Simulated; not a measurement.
# The cluster Li₃H− (doublet): a spread of methods and bases

How do the results and run time of the cluster Li₃H− (doublet) respond when the settings are drawn wide?

Method: the settings change from run to run; program: unnamed code, Gaussian basis.

1 further run of the same task is left out (set aside as unsound or not needed). Runs told in other sessions of the task aren't counted.

## Step 1: The relaxed structure

The geometry comes from an earlier relaxation with PBE0-D4 in a triple-zeta def2 set; it is a stationary point.

4 atoms, charge -1, spin multiplicity 2.

Atoms are counted from 1 here; the program's logs count them from 0.

Bond lengths: Li2–Li3 2.674 Å, Li2–H4 1.751 Å, Li3–H4 1.751 Å. Angles: Li3–Li2–H4 40.2°, Li2–Li3–H4 40.2°, Li2–H4–Li3 99.5°.

Coordinates:

```
Li    2.1838   -0.5547   -0.7303
Li   -0.6945    0.4914   -1.1108
Li   -0.0661   -0.2980    1.3650
H    -1.4231    0.3613    0.4762
```

## Step 2: revPBE/def2-TZVPD

Set apart from the defaults: coordinates scaled by 0.92, finite nuclei, the search for lower states set to off.

in.yaml reads:

```yaml
crystal:
  periodic: [false, false, false]
  atoms:
    - {symbol: Li, position_ang: [2.009087, -0.510300, -0.671874]}
    - {symbol: Li, position_ang: [-0.638979, 0.452091, -1.021962]}
    - {symbol: Li, position_ang: [-0.060840, -0.274184, 1.255766]}
    - {symbol: H, position_ang: [-1.309269, 0.332393, 0.438070]}
basis:
  gaussian: {orbitals: def2-TZVPD, nuclear_model: gaussian}
total_charge: -1
magnetization: {spin_polarized: true, initial_magnetization: 1}
hamiltonian: {xc: {name: revPBE}}
scf: {lower_state_search: off}
output: {forces: true}
```

Launch:

```sh
> dft run in.yaml --threads 4 --pin off --events-out ev --progress --plain --max-ram 3916MiB
```

The program printed:

```text
Functional definition: revPBE
  name "revPBE"
  cite "Zhang & Yang, Phys. Rev. Lett. 80, 890 (1998) doi:10.1103/PhysRevLett.80.890"
  cite "Perdew, Burke & Ernzerhof, Phys. Rev. Lett. 77, 3865 (1996) doi:10.1103/PhysRevLett.77.3865"
  parameter kappa = 1.245
  parameter beta = 0.06672455060314922
  exchange = pbe_x(kappa = kappa, mu = beta*pi^2/3)
  correlation = pbe_c(beta = beta)
these checks for a lower state are left out or cut short: stability, starts, cluster_reference, orbital_swaps, neighbouring_geometries, increment
546 factors; their error is unknown
mean field evaluation 1: about -628.9357 eV, gradient 7.7e0 eV
mean field evaluation 2: about -628.3347 eV, gradient 8.3e0 eV
mean field evaluation 4: about -629.6706 eV, gradient 4.6e-1 eV
mean field evaluation 8: about -629.6734 eV, gradient 1.5e-2 eV
mean field evaluation 16: about -629.6734 eV, gradient 1.3e-4 eV
mean field -629.67344644 eV, -23.1400723488 hartree, gradient 9.0e-6 eV, S^2 0.779075; 0 other end points of the search recorded, 0 dependent functions left out
the calculation of the forces begins
reference -629.67349261 eV, -23.1400740454 hartree; 6, 5 occupied and 54, 55 virtual orbitals, 546 factors
Total energy: -629.67349261 eV, -23.1400740454 hartree
Atom 0 at     2.009087    -0.510300    -0.671874 Å, force     0.332619    -0.084388    -0.111529 eV/Å
Atom 1 at    -0.638979     0.452091    -1.021962 Å, force     0.016287     0.176433    -0.775499 eV/Å
Atom 2 at    -0.060840    -0.274184     1.255766 Å, force     0.376196    -0.276163     0.644449 eV/Å
Atom 3 at    -1.309269     0.332393     0.438070 Å, force    -0.725102     0.184118     0.242579 eV/Å
Dipole moment:    -0.339775     0.086128     0.114281 e Å
Checks for a lower state left out: stability, starts, cluster_reference, orbital_swaps, neighbouring_geometries, increment
```

It took 0.4 s on 4 threads of Arm Neoverse V1, shared host.

Largest force 0.796 eV/Å, ⟨S²⟩ 0.779.

## Step 3: wB97/def2-TZVPD

This run has atoms shaken by 0.03 Å.

in.yaml reads:

```yaml
crystal:
  periodic: [false, false, false]
  atoms:
    - {symbol: Li, position_ang: [2.153607, -0.530682, -0.754134]}
    - {symbol: Li, position_ang: [-0.707572, 0.507853, -1.123631]}
    - {symbol: Li, position_ang: [-0.090377, -0.352543, 1.363052]}
    - {symbol: H, position_ang: [-1.403850, 0.312284, 0.483473]}
basis:
  gaussian: {orbitals: def2-TZVPD}
total_charge: -1
magnetization: {spin_polarized: true, initial_magnetization: 1}
hamiltonian: {xc: {name: wB97}}
scf: {omitted_lower_state_checks: [starts]}
output: {forces: true}
```

Launched as before.

The program printed, cut to the lines that bear on the results:

```text
Functional definition: wB97
  name "wB97"
  cite "Chai & Head-Gordon, J. Chem. Phys. 128, 084106 (2008) doi:10.1063/1.2834918"
  cite "Becke, J. Chem. Phys. 107, 8554 (1997) doi:10.1063/1.475007"
[...]
  # The coefficients of nought are those of the uniform gas.
[...]
      + integral(e_c_pw_opposite_spin*poly(b97_u_opposite, 1, cos1, cos2, cos3, cos4))
[...]
546 factors; their error is unknown
357 factors; integrals over basis functions are off by at most 3.9e-5 eV
[...]
mean field -628.71199731 eV, -23.1047397450 hartree, gradient 1.1e-6 eV, S^2 0.773132; 0 other end points of the search recorded, 0 dependent functions left out
[...]
reference -628.71199493 eV, -23.1047396574 hartree; 6, 5 occupied and 54, 55 virtual orbitals, 546 factors
Total energy: -628.71199493 eV, -23.1047396574 hartree
Atom 0 at     2.153607    -0.530682    -0.754134 Å, force     0.021550    -0.006458    -0.002654 eV/Å
Atom 1 at    -0.707572     0.507853    -1.123631 Å, force     0.034887    -0.020821     0.035791 eV/Å
Atom 2 at    -0.090377    -0.352543     1.363052 Å, force     0.137291    -0.049600     0.017163 eV/Å
Atom 3 at    -1.403850     0.312284     0.483473 Å, force    -0.193728     0.076879    -0.050299 eV/Å
Dipole moment:    -0.625782     0.144850     0.230706 e Å
Checks for a lower state left out: starts
```

Run time: 8 s. Hardware: 4 threads of Arm Neoverse V1, shared host.

Largest force 0.214 eV/Å, ⟨S²⟩ 0.773.

## Step 4: wB97X-V/def2-mTZVP

This run has high accuracy, the search for lower states set to light.

in.yaml reads:

```yaml
crystal:
  periodic: [false, false, false]
  atoms:
    - {symbol: Li, position_ang: [2.183791, -0.554674, -0.730298]}
    - {symbol: Li, position_ang: [-0.694542, 0.491403, -1.110828]}
    - {symbol: Li, position_ang: [-0.066130, -0.298026, 1.364963]}
    - {symbol: H, position_ang: [-1.423118, 0.361297, 0.476163]}
basis:
  gaussian: {orbitals: def2-mTZVP}
total_charge: -1
magnetization: {spin_polarized: true, initial_magnetization: 1}
hamiltonian: {xc: {name: wB97X-V}}
accuracy: high
scf: {lower_state_search: light}
output: {forces: true}
```

Launched as before.

The program printed, cut to the lines that bear on the results:

```text
Functional definition: wB97X-V
  name "wB97X-V"
  cite "Mardirossian & Head-Gordon, Phys. Chem. Chem. Phys. 16, 9904 (2014) doi:10.1039/C3CP54374A"
  cite "Becke, J. Chem. Phys. 107, 8554 (1997) doi:10.1063/1.475007"
  cite "Vydrov & Van Voorhis, J. Chem. Phys. 133, 244103 (2010) doi:10.1063/1.3521275"
[...]
      + integral(e_c_pw_opposite_spin*poly(b97_u_opposite, cos0, cos1)) + vv10(b, c)
552 factors; integrals over basis functions are off by at most 4.6e-9 eV
283 factors; integrals over basis functions are off by at most 2.4e-9 eV
[...]
mean field -628.80086317 eV, -23.1080055049 hartree, gradient 8.7e-8 eV, S^2 0.793650; 6 other end points of the search recorded, 0 dependent functions left out
[...]
reference -628.80086325 eV, -23.1080055079 hartree; 6, 5 occupied and 21, 22 virtual orbitals, 552 factors
Total energy: -628.80086325 eV, -23.1080055079 hartree
Atom 0 at     2.183791    -0.554674    -0.730298 Å, force    -0.046089     0.011733     0.015465 eV/Å
Atom 1 at    -0.694542     0.491403    -1.110828 Å, force     0.052914     0.005239    -0.097602 eV/Å
Atom 2 at    -0.066130    -0.298026     1.364963 Å, force     0.090115    -0.041600     0.049413 eV/Å
Atom 3 at    -1.423118     0.361297     0.476163 Å, force    -0.096940     0.024629     0.032723 eV/Å
Dipole moment:    -0.186273     0.047111     0.063364 e Å
```

It took 12 s on 4 threads of Arm Neoverse V1, shared host.

Largest force 0.111 eV/Å, ⟨S²⟩ 0.794.

## Step 5: RPBE/pcseg-2

Options: coordinates scaled by 1.25.

in.yaml reads:

```yaml
crystal:
  periodic: [false, false, false]
  atoms:
    - {symbol: Li, position_ang: [2.729738, -0.693343, -0.912872]}
    - {symbol: Li, position_ang: [-0.868178, 0.614253, -1.388535]}
    - {symbol: Li, position_ang: [-0.082662, -0.372532, 1.706203]}
    - {symbol: H, position_ang: [-1.778898, 0.451621, 0.595204]}
basis:
  gaussian: {orbitals: pcseg-2}
total_charge: -1
magnetization: {spin_polarized: true, initial_magnetization: 1}
hamiltonian: {xc: {name: RPBE}}
scf: {omitted_lower_state_checks: [starts]}
output: {forces: true}
```

The command is unchanged.

The program printed, cut to the lines that bear on the results:

```text
Functional definition: RPBE
  name "RPBE"
  cite "Hammer, Hansen & Nørskov, Phys. Rev. B 59, 7413 (1999) doi:10.1103/PhysRevB.59.7413"
  cite "Perdew, Burke & Ernzerhof, Phys. Rev. Lett. 77, 3865 (1996) doi:10.1103/PhysRevLett.77.3865"
[...]
460 factors; their error is unknown
[...]
mean field -629.81628469 eV, -23.1453215574 hartree, gradient 1.3e-5 eV, S^2 0.892913; 0 other end points of the search recorded, 0 dependent functions left out
[...]
reference -629.81632452 eV, -23.1453230214 hartree; 6, 5 occupied and 53, 54 virtual orbitals, 460 factors
Total energy: -629.81632452 eV, -23.1453230214 hartree
Atom 0 at     2.729738    -0.693343    -0.912872 Å, force    -0.297256     0.075495     0.099539 eV/Å
Atom 1 at    -0.868178     0.614253    -1.388535 Å, force    -0.034572    -0.146706     0.674283 eV/Å
Atom 2 at    -0.082662    -0.372532     1.706203 Å, force    -0.344519     0.242824    -0.547543 eV/Å
Atom 3 at    -1.778898     0.451621     0.595204 Å, force     0.676347    -0.171614    -0.226279 eV/Å
Dipole moment:    -0.307110     0.077866     0.103319 e Å
Checks for a lower state left out: starts
```

Run time: 0.75 s. Hardware: 4 threads of Arm Neoverse V1, shared host.

Largest force 0.734 eV/Å, ⟨S²⟩ 0.893. The spin excess of 0.14 shows a contaminated determinant.

## Step 6: The runs in one table

```
             level  charge  multiplicity  geometry  functions  energy (eV)    time
 revPBE/def2-TZVPD      -1             2    scaled         60     -629.673   0.4 s
   wB97/def2-TZVPD      -1             2    shaken         60     -628.712     8 s
wB97X-V/def2-mTZVP      -1             2   relaxed         27     -628.801    12 s
      RPBE/pcseg-2      -1             2    scaled         59     -629.816  0.75 s
```

## Step 7: Outcome

```
quantity                     value
    runs                         4
quickest  revPBE/def2-TZVPD, 0.4 s
 slowest  wB97X-V/def2-mTZVP, 12 s
```

In words: The runs differ in state or geometry as well as level, so their energies can't be set against each other. wB97X-V/def2-mTZVP took 30 times as long as revPBE/def2-TZVPD. The jobs differ in tasks and options as well as level. At the PBE0-D4/def2-TZVPD geometry and in the same state, the sound runs without point charges leave forces up to 0.11 eV/Å (wB97X-V/def2-mTZVP), against 0.8 eV/Å where the atoms were moved.
